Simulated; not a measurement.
With DFT-PBEsol with PAW potentials, MgS in the rock salt structure (Fm-3m) relaxes to a = 5.182 Å. Mg has 6 nearest neighbours from 2.59 Å (octahedral); S has 6 nearest neighbours from 2.59 Å (octahedral). Against the elements it lies at -1488 meV/atom, with no fitted shifts.

It is gapped at this level: 2.73 eV (indirect). The valence maximum lies at Γ and the conduction minimum at X (3 equivalent valleys). HSE06 on the same cell gives 3.83 eV. Electrons at the band edge weigh 0.29, 0.29, 0.53 mₑ (principal values).

The bulk modulus is 78.1 GPa. The relaxed-ion elastic constants in GPa are C11 = 153, C12 = 40.9, C44 = 54.2. The elastic constants imply a Debye temperature near 574 K. Perturbation theory gives ε∞ = 5.53. Letting the ions move raises it to ε0 = 14.8. Born charges are Mg +2.31, S -2.31 e. The phonon dispersion is stable (no imaginary branch). Without the LO–TO term the highest mode at Γ lies at 243 cm⁻¹.

Measured, for comparison: a (Å) 5.188 [static lattice; 0 K; as given in Tamar Goldzak, Xiao Wang, Hong-Zhou Ye et al., The Journal of Chemical Physics (2022), arXiv:2208.04865] against 5.182; B₀ (GPa) 81.0 [static lattice; 0 K; as given in Tamar Goldzak, Xiao Wang, Hong-Zhou Ye et al., The Journal of Chemical Physics (2022), arXiv:2208.04865] against 78.1; ω_TO (cm⁻¹) 240 [temperature not stated; as given in Artem Chmeruk, Maribel Núñez-Valdez, Applied Physics A (2023), arXiv:2212.11645] against 243. The calculation is for a static lattice.

The PBEsol relaxation kept the symmetry of its start. The references are the lowest solids computed at this level, not always the standard phases.

Potentials: the later of the program's two PAW sets.
